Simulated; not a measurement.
### Question
W (bcc (W type), Im-3m) is relaxed with PBEsol in a plane-wave PAW code. What lattice parameters of the conventional cell result?

### Answer
a = 3.155 Å.

Measured, for comparison: a (Å) 3.160 [static lattice; 0 K; as given in Daniel Mejia-Rodriguez, S. B. Trickey, Physical review. B. (2018), arXiv:1807.09216] against 3.155. The calculation is for a static lattice.

Symmetry was held in the PBEsol relaxation. No spin polarisation was allowed. Scalar-relativistic: spin–orbit coupling is off unless named, which matters more the heavier the elements.

Potentials: the earlier of the program's two PAW sets. The files were generated under PBE; for other functionals the program regenerates the frozen cores, and for LDA and PBEsol the local potential too.
